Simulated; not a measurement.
Ta₂C in space group P-3m1 (No. 164; Ta on 2d, C on 1a), DFT-PBEsol with PAW potentials, all energies at zero smearing, with the estimated change up to a 700 eV cutoff added, with one set of potentials and settings (totals compare only within such a set). Cell of 3 atoms (2 Ta, 1 C): -19861.681 eV.

```json
[
 {"element": "Ta", "reference phase": "Im-3m, 1 atoms in the cell", "E (eV/atom)": "-9806.5011"},
 {"element": "C", "reference phase": "P6_3/mmc, 4 atoms in the cell", "E (eV/atom)": "-246.6950"}
]
```

Formation energy per atom, worked out: (-19861.681 − 2×(-9806.5011) − 1×(-246.6950))/3 = -0.661 eV/atom (-64 kJ per mol of atoms), at 0 K, without zero-point energy or fitted corrections.

Measured, for comparison: ΔH_f (eV/atom) -0.72 [room temperature; 298 K; as given in Amanda Wang, Ryan Kingsbury, Matthew McDermott et al., Scientific Reports (2021), doi:10.1038/s41598-021-94550-5] against -0.66. The calculation is for a static lattice.

The first step of the workflow began from a Materials Project structure, measured or hypothetical; the Crystallography Open Database files this formula in space group No. 164, but the cells were not matched. Whether it is the stable phase at ambient conditions was not checked. Symmetry was held in the PBEsol relaxation; of distortions, only those at the zone centre were tested. No spin polarisation was allowed. The references are the lowest solids computed at this level, not always the standard phases. Scalar-relativistic: spin–orbit coupling is off unless named, which matters more the heavier the elements.

Potentials: the later of the program's two PAW sets.
